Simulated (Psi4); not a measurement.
# HOF (hypofluorous acid), step by step

Aim: a geometry optimisation (singlet HOF, B3LYP-D3(BJ)/aug-cc-pVDZ), then the energy (doublet HOF+, UB3LYP-D3(BJ)/aug-cc-pVDZ), then a geometry optimisation (doublet HOF+, UB3LYP-D3(BJ)/aug-cc-pVDZ), then the energy (singlet HOF, B3LYP-D3(BJ)/aug-cc-pVDZ) of FHO. 

Program for the calculation: Psi4 1.11.

**Measured values to compare with.**

NIST CCCBDB; in doubt, as an older value, an estimate or one at odds with other calculations quotes, for the gas: dipole moment 2.23 D.

How close the calculation comes is told below.

## 1. The molecule

HOF: 3 atoms, total charge 0, spin state singlet. As SMILES, `OF`. The coordinates come from a PBE0-D4/def2-TZVP relaxation. The run starts from this shape.

Bond lengths: O1–F2 1.406 Å, O1–H3 0.969 Å. Angles: F2–O1–H3 99.1°.

## 2. A geometry optimisation at B3LYP-D3(BJ)/aug-cc-pVDZ (density fitting) (run 1)

Contents of calc.dat:

```
memory 1600 MB

molecule {
  0 1
  O      0.430590    -0.210340     0.216330
  F     -0.221910     1.014620    -0.010980
  H     -0.208690    -0.804280    -0.205350
}

set globals {
  basis     aug-cc-pVDZ
  reference rks
}

optimize("b3lyp-d3bj")
```

Started as:

```sh
psi4 calc.dat calc.out -n 1
```

calc.out:

```text
[...]
  Running in cs symmetry.
[...]
  Nuclear repulsion =   34.062701107921029
[...]
  Multiplicity = 1
[...]
  Nalpha       = 9
  Nbeta        = 9
[...]
    Number of basis functions: 55
[...]
   @DF-RKS iter   1:  -175.51034692447050   -3.11599e-01   9.11412e-03 ADIIS/DIIS
[...]
   @DF-RKS iter   7:  -175.56677846583133   -1.53477e-12   8.59162e-09 DIIS
[...]
    Orbital Energies [Eh]
    ---------------------
    Doubly Occupied:
       1Ap   -24.762627     2Ap   -19.270295     3Ap    -1.264409
       4Ap    -0.992999     5Ap    -0.582759     6Ap    -0.513553
       1App   -0.484730     7Ap    -0.400953     2App   -0.334816
[...]
  @DF-RKS Final Energy:  -175.56677846583133
   => Energetics <=
    Nuclear Repulsion Energy =             33.5136647028004901
    One-Electron Energy =                -309.7526519911778564
    Two-Electron Energy =                 116.2676691033960168
    DFT Exchange-Correlation Energy =     -15.5947490432888358
    Empirical Dispersion Energy =          -0.0007112375611535
    VV10 Nonlocal Energy =                  0.0000000000000000
    Total Energy =                       -175.5667784658313053
[...]
 Multipole Moments:
 ------------------------------------------------------------------------------------
     Multipole            Electronic (a.u.)      Nuclear  (a.u.)        Total (a.u.)
 ------------------------------------------------------------------------------------
 L = 1.  Multiply by 2.5417464519 to convert [e a0] to [Debye]
 Dipole X            :         -0.3369631           -0.0709761           -0.4079392
 Dipole Y            :          1.0941796           -1.7379230           -0.6437433
 Dipole Z            :          0.0000000            0.0000000            0.0000000
 Magnitude           :                                                    0.7621154
[...]
  -Total Gradient:
     Atom            X                  Y                   Z
    ------   -----------------  -----------------  -----------------
       1        0.000036022439     0.000022751225     0.000000000000
       2       -0.000003519361    -0.000007198873     0.000000000000
       3       -0.000031316396    -0.000021999119     0.000000000000
[...]
    Final optimized geometry and variables:
    Molecular point group: cs
    Full point group: Cs
    Geometry (in Angstrom), charge = 0, multiplicity = 1:
    O            0.387774587270    -0.644884843924     0.000000000000
    F           -0.306013682544     0.608612856563     0.000000000000
    H           -0.385632513894    -1.238106180228     0.000000000000
    Psi4 run time: 0:00:13.74
[...]
```

The script printed:

```text
Optimizer: Optimization complete!
```

Run time: 16 s. Hardware: 1 thread of Intel Xeon Platinum 8259CL at 2.50GHz (Skylake/Cascade Lake), shared host; peak memory 0.35 GiB.

The path in brief:

| step | energy from the first frame kept (eV) | largest force (eV/Å) |
| --- | --- | --- |
| 0 | 0.0000 | 0.8768 |
| 1 | -0.0105 | 0.2500 |
| 2 | -0.0117 | 0.0628 |
| 3 | -0.0118 | 0.0022 |

After the run. Bond lengths: O1–F2 1.433 Å, O1–H3 0.975 Å. Angles: F2–O1–H3 98.5°.

## 3. The doublet cation: a single-point energy at UB3LYP-D3(BJ)/aug-cc-pVDZ (density fitting) (run 2)

Contents of calc.in:

```
memory 1.6 GB

molecule molecule1 {
  1 2
  O      0.437439    -0.222413     0.218803
  F     -0.227579     1.025240    -0.012957
  H     -0.210520    -0.812868    -0.207321
  units angstrom
  symmetry c1
}

set reference uks

result, w = energy("b3lyp-d3bj2b/aug-cc-pVDZ", return_wfn=True)
print_variables()
```

Started as:

```sh
psi4 -i calc.in -o calc.out -n 1
```

calc.out:

```text
[...]
  Running in c1 symmetry.
[...]
  Nuclear repulsion =   33.513659658293626
[...]
  Multiplicity = 2
[...]
  Nalpha       = 9
  Nbeta        = 8
[...]
    Number of basis functions: 55
[...]
   @DF-UKS iter   1:  -175.04936208190171    1.16101e-01   5.56850e-03 DIIS/ADIIS
[...]
   @DF-UKS iter  10:  -175.08845357330853   -2.08925e-07   8.77138e-07 DIIS
[...]
   @S^2 Observed:                7.541567030E-01
[...]
    Orbital Energies [Eh]
    ---------------------
    Alpha Occupied:
       1A    -25.217941     2A    -19.784608     3A     -1.701973
       4A     -1.450215     5A     -1.008925     6A     -0.944081
       7A     -0.939723     8A     -0.816888     9A     -0.815634
    Alpha Virtual:
      10A     -0.509347    11A     -0.280590    12A     -0.136389
      13A     -0.119583    14A     -0.116484    15A     -0.084871
      16A     -0.029447    17A     -0.016990    18A     -0.014132
      19A     -0.002639    20A      0.022992    21A      0.108824
      22A      0.162987    23A      0.211918    24A      0.367506
      25A      0.467132    26A      0.528444    27A      0.535374
[...]
  @DF-UKS Final Energy:  -175.08845357330853
   => Energetics <=
    Nuclear Repulsion Energy =             33.5136596582936264
    One-Electron Energy =                -301.9778032664939360
    Two-Electron Energy =                 108.6066489414523062
    DFT Exchange-Correlation Energy =     -15.2302476689920052
    Empirical Dispersion Energy =          -0.0007112375685362
    VV10 Nonlocal Energy =                  0.0000000000000000
    Total Energy =                       -175.0884535733085272
  UHF NO Occupations:
  HONO-2 :    7  A 1.9994310
  HONO-1 :    8  A 1.9989914
[...]
 Multipole Moments:
 ------------------------------------------------------------------------------------
     Multipole            Electronic (a.u.)      Nuclear  (a.u.)        Total (a.u.)
 ------------------------------------------------------------------------------------
 L = 1.  Multiply by 2.5417464519 to convert [e a0] to [Debye]
 Dipole X            :         -0.2359312           -0.0709755           -0.3069067
 Dipole Y            :          0.5810512           -1.7379227           -1.1568715
 Dipole Z            :         -0.0000000           -0.0000000           -0.0000000
 Magnitude           :                                                    1.1968891
[...]
```

Wall time 7.5 s (1 thread of Intel Xeon Platinum 8259CL at 2.50GHz (Skylake/Cascade Lake), shared host); peak memory 0.34 GiB.

## 4. The doublet cation: a structure relaxation at UB3LYP-D3(BJ)/aug-cc-pVDZ (density fitting) (run 3)

Contents of fho.xyz:

```xyz
3
FHO
O      0.437439    -0.222413     0.218803
F     -0.227579     1.025240    -0.012957
H     -0.210520    -0.812868    -0.207321
```

Contents of calc.py:

```python
import psi4

psi4.set_memory(1600000000)
psi4.set_num_threads(1)
psi4.set_output_file('output.dat', False)

with open('fho.xyz') as f:
    atoms = ''.join(f.readlines()[2:])
mol = psi4.geometry('1 2\n' + atoms + 'symmetry c1')

psi4.set_options(dict(basis='aug-cc-pVDZ', reference='uks'))

e_tot, wfn = psi4.optimize("b3lyp-d3bj2b", molecule=mol, return_wfn=True)
print(f'b3lyp-d3bj2b energy: {e_tot:.10f} Eh')
print(mol.to_string(dtype='xyz', units='Angstrom'))
```

Started as:

```sh
python calc.py
```

output.dat:

```text
[...]
  Running in c1 symmetry.
[...]
  Nuclear repulsion =   33.513659658293626
[...]
  Multiplicity = 2
[...]
  Nalpha       = 9
  Nbeta        = 8
[...]
    Number of basis functions: 55
[...]
   @DF-UKS iter   1:  -175.04936208190171    1.16101e-01   5.56850e-03 DIIS/ADIIS
[...]
   @DF-UKS iter   7:  -175.10048830320349   -1.50351e-11   7.84273e-09 DIIS
[...]
   @S^2 Observed:                7.534761762E-01
[...]
    Orbital Energies [Eh]
    ---------------------
    Alpha Occupied:
       1A    -25.225276     2A    -19.770921     3A     -1.772404
       4A     -1.414266     5A     -1.036615     6A     -0.975865
       7A     -0.956582     8A     -0.801575     9A     -0.797263
    Alpha Virtual:
      10A     -0.412315    11A     -0.294543    12A     -0.142013
      13A     -0.121716    14A     -0.114212    15A     -0.086920
      16A     -0.033346    17A     -0.018118    18A     -0.014369
      19A     -0.001029    20A      0.022959    21A      0.108894
      22A      0.164175    23A      0.200022    24A      0.370361
      25A      0.496941    26A      0.523149    27A      0.529447
[...]
  @DF-UKS Final Energy:  -175.10048830320349
   => Energetics <=
    Nuclear Repulsion Energy =             35.8704794899549313
    One-Electron Energy =                -306.5292204074502820
    Two-Electron Energy =                 110.8291577395912526
    DFT Exchange-Correlation Energy =     -15.2701938782709572
    Empirical Dispersion Energy =          -0.0007112470283957
    VV10 Nonlocal Energy =                  0.0000000000000000
    Total Energy =                       -175.1004883032034627
  UHF NO Occupations:
  HONO-2 :    7  A 1.9995711
  HONO-1 :    8  A 1.9990247
[...]
 Multipole Moments:
 ------------------------------------------------------------------------------------
     Multipole            Electronic (a.u.)      Nuclear  (a.u.)        Total (a.u.)
 ------------------------------------------------------------------------------------
 L = 1.  Multiply by 2.5417464519 to convert [e a0] to [Debye]
 Dipole X            :         -0.2515855           -0.1135128           -0.3650983
 Dipole Y            :          0.5954167           -1.7293110           -1.1338944
 Dipole Z            :          0.0000000           -0.0000000            0.0000000
 Magnitude           :                                                    1.1912234
[...]
  -Total Gradient:
     Atom            X                  Y                   Z
    ------   -----------------  -----------------  -----------------
       1       -0.000020767047     0.000103645594    -0.000000000000
       2        0.000048277120    -0.000134913184     0.000000000000
       3       -0.000021363609     0.000025188026     0.000000000000
[...]
    Final optimized geometry and variables:
    Molecular point group: c1
    Full point group: Cs
    Geometry (in Angstrom), charge = 1, multiplicity = 2:
    O            0.352098213923    -0.586054357106    -0.000000000000
    F           -0.275223748102     0.561145504799     0.000000000000
    H           -0.399840379146    -1.276986666967    -0.000000000000
[...]
```

Standard output:

```text
Optimizer: Optimization complete!
b3lyp-d3bj2b energy: -175.1004883032 Eh
3
1 2 FHO
O                     0.352098213923    -0.586054357106     0.000000000000
F                    -0.275223748102     0.561145504799     0.000000000000
H                    -0.399840379146    -1.276986666967     0.000000000000
```

Run time: 36 s. Hardware: 1 thread of Intel Xeon Platinum 8259CL at 2.50GHz (Skylake/Cascade Lake), shared host; peak memory 0.36 GiB.

Steps, from the record of the run:

```
step  energy from the first frame kept (eV)  largest force (eV/Å)
   0                                 0.0000                4.7137
   1                                -0.2996                1.4649
   2                                -0.3213                0.7203
   3                                -0.3268                0.2382
   4                                -0.3274                0.0903
   5                                -0.3275                0.0349
   6                                -0.3275                0.0074
```

After the run. Bond lengths: O1–F2 1.308 Å, O1–H3 1.021 Å. Angles: F2–O1–H3 103.9°.

## 5. A single-point energy at B3LYP-D3(BJ)/aug-cc-pVDZ (density fitting) (run 4)

Contents of input.dat:

```
memory 1600 MB

molecule mol {
  0 1
  O      0.403506    -0.163857     0.206411
  F     -0.198449     0.977994    -0.001984
  H     -0.221111    -0.851567    -0.217508
  units angstrom
}


energy("b3lyp-d3bj2b/aug-cc-pVDZ")
```

Started as:

```sh
psi4 input.dat output.dat -n 1
```

output.dat:

```text
[...]
  Running in cs symmetry.
[...]
  Nuclear repulsion =   35.870466823155148
[...]
  Multiplicity = 1
[...]
  Nalpha       = 9
  Nbeta        = 9
[...]
    Number of basis functions: 55
[...]
   @DF-RKS iter   1:  -175.49543370741131   -1.76275e-01   9.28298e-03 DIIS/ADIIS
[...]
   @DF-RKS iter   7:  -175.55385181289600   -3.40299e-08   6.45307e-07 DIIS
[...]
    Orbital Energies [Eh]
    ---------------------
    Doubly Occupied:
       1Ap   -24.760510     2Ap   -19.257621     3Ap    -1.325240
       4Ap    -0.957352     5Ap    -0.608326     6Ap    -0.528864
       1App   -0.512002     7Ap    -0.378198     2App   -0.309370
[...]
  @DF-RKS Final Energy:  -175.55385181289600
   => Energetics <=
    Nuclear Repulsion Energy =             35.8704668231551480
    One-Electron Energy =                -314.3546765232338771
    Two-Electron Energy =                 118.5648616812005258
    DFT Exchange-Correlation Energy =     -15.6337925469856618
    Empirical Dispersion Energy =          -0.0007112470321009
    VV10 Nonlocal Energy =                  0.0000000000000000
    Total Energy =                       -175.5538518128959993
[...]
 Multipole Moments:
 ------------------------------------------------------------------------------------
     Multipole            Electronic (a.u.)      Nuclear  (a.u.)        Total (a.u.)
 ------------------------------------------------------------------------------------
 L = 1.  Multiply by 2.5417464519 to convert [e a0] to [Debye]
 Dipole X            :         -0.3267576           -0.1135124           -0.4402700
 Dipole Y            :          1.1366797           -1.7293106           -0.5926309
 Dipole Z            :          0.0000000            0.0000000            0.0000000
 Magnitude           :                                                    0.7382744
[...]
```

It took 6 s on 1 thread of Intel Xeon Platinum 8259CL at 2.50GHz (Skylake/Cascade Lake), shared host; peak memory 0.32 GiB.

## 6. What came out

| quantity | value |
| --- | --- |
| run 1, B3LYP-D3(BJ)/aug-cc-pVDZ: total energy at the end | -175.56678 Eh |
| run 1, B3LYP-D3(BJ)/aug-cc-pVDZ: dipole moment | 1.94 D |
| run 1, B3LYP-D3(BJ)/aug-cc-pVDZ: HOMO energy | -9.11 eV |
| run 1, B3LYP-D3(BJ)/aug-cc-pVDZ: LUMO energy | -2.19 eV |
| run 1, B3LYP-D3(BJ)/aug-cc-pVDZ: HOMO–LUMO gap | 6.92 eV |
| run 1, B3LYP-D3(BJ)/aug-cc-pVDZ: dispersion energy | -1.87 kJ/mol |
| doublet cation, run 2: total energy | -175.08845 Eh |
| doublet cation, run 2: HOMO energy (highest over α and β) | -21.84 eV |
| doublet cation, run 2: LUMO energy (lowest over α and β) | -17.00 eV |
| doublet cation, run 2: dispersion energy | -1.87 kJ/mol |
| doublet cation, run 2: ⟨S²⟩ | 0.754 |
| doublet cation, run 3: total energy at the end | -175.10049 Eh |
| doublet cation, run 3: HOMO energy (highest over α and β) | -21.38 eV |
| doublet cation, run 3: LUMO energy (lowest over α and β) | -16.35 eV |
| doublet cation, run 3: dispersion energy | -1.87 kJ/mol |
| doublet cation, run 3: ⟨S²⟩ | 0.753 |
| run 4, B3LYP-D3(BJ)/aug-cc-pVDZ: total energy | -175.55385 Eh |
| run 4, B3LYP-D3(BJ)/aug-cc-pVDZ: dipole moment | 1.88 D |
| run 4, B3LYP-D3(BJ)/aug-cc-pVDZ: HOMO energy | -8.42 eV |
| run 4, B3LYP-D3(BJ)/aug-cc-pVDZ: LUMO energy | -0.82 eV |
| run 4, B3LYP-D3(BJ)/aug-cc-pVDZ: HOMO–LUMO gap | 7.60 eV |
| adiabatic ionisation energy (to the doublet cation, no zero-point term) | 12.688 eV |

**Reading.** The adiabatic ionisation energy (to the doublet cation, no zero-point term) is 12.69 eV (293 kcal/mol). The optimisation (run 1, B3LYP-D3(BJ)/aug-cc-pVDZ) took 4 steps and changed the energy by -0.012 eV. At B3LYP-D3(BJ)/aug-cc-pVDZ: Experiment gives 2.23 D for the dipole moment (NIST CCCBDB; in doubt, as an older value, an estimate or one at odds with other calculations), so the computed value is 0.29 D (13 %) too low. The optimisation (doublet cation, run 3) took 7 steps and changed the energy by -0.327 eV.
